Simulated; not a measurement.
In DFT-r²SCAN with PAW potentials, MgI2 in the CdI2 type structure (P-3m1) relaxes to a = 4.186 Å, c = 7.175 Å. Mg has 6 nearest neighbours from 2.94 Å (octahedral); I has 3 nearest neighbours from 2.94 Å (trigonal pyramidal). Its formation energy from the elements is -1.23 eV/atom, with no fitted shifts.

The Kohn–Sham gap is 4.23 eV (indirect).

Measured, for comparison: ΔH_f (eV/atom) -1.27 [room temperature; 298 K; as given in Amanda Wang, Ryan Kingsbury, Matthew McDermott et al., Scientific Reports (2021), doi:10.1038/s41598-021-94550-5] against -1.23. The calculation is for a static lattice.

Symmetry was held in the r²SCAN relaxation. A crystal of weakly bound layers computed without a dispersion correction: the cell and the soft elastic constants depend strongly on that. The references are the lowest solids computed at this level, not always the standard phases. Spin–orbit coupling is left out wherever it is not named.

Potentials: the later of the program's two PAW sets.
